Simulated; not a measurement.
Results of PBE-D3(BJ) (PAW) for black phosphorus.

Run with plane-wave cutoff 520 eV, 10×10×8 k mesh (along the axes of the cell as run), Fermi–Dirac smearing 0.01 eV, scalar-relativistic PAW data made under PBE.

Cell (relaxed at this level):

```yaml
crystal:
  lattice:
    - [1.66181, -5.09894, 0.00000]
    - [1.66181, 5.09894, 0.00000]
    - [0.00000, 0.00000, 4.16103]
  atoms:
    - { symbol: P, position: [0.10638, 0.89362, 0.92825] }
    - { symbol: P, position: [0.39362, 0.60638, 0.42825] }
    - { symbol: P, position: [0.60638, 0.39362, 0.57175] }
    - { symbol: P, position: [0.89362, 0.10638, 0.07175] }
```

**Question.** Give the computed bulk modulus B0.

**Answer.** 
bulk modulus B0: 24.6 GPa

The run finds no gap.

Measured, for comparison: bulk modulus 29.8 ± 0.7 GPa (room temperature, not corrected to a static lattice, our sources range from 29.8 to 33.3; as tabulated in Muhammad et al. (2024), arXiv:2307.07533). Computed (rounded) less measured: bulk modulus -17 % (against room or unstated temperature, where such soft solids are markedly softer).

Note: the gap of the solid is closed in this run; this level leaves the solid without a gap, although one is measured; the bulk modulus comes from volumes at which shape and atoms were relaxed. The fit's pressure derivative B0′ is negative (-3.4): at this level the solid softens on compression, where most solids stiffen, so B0 depends on the range of volumes fitted.

Static lattice: no zero-point or thermal effects.
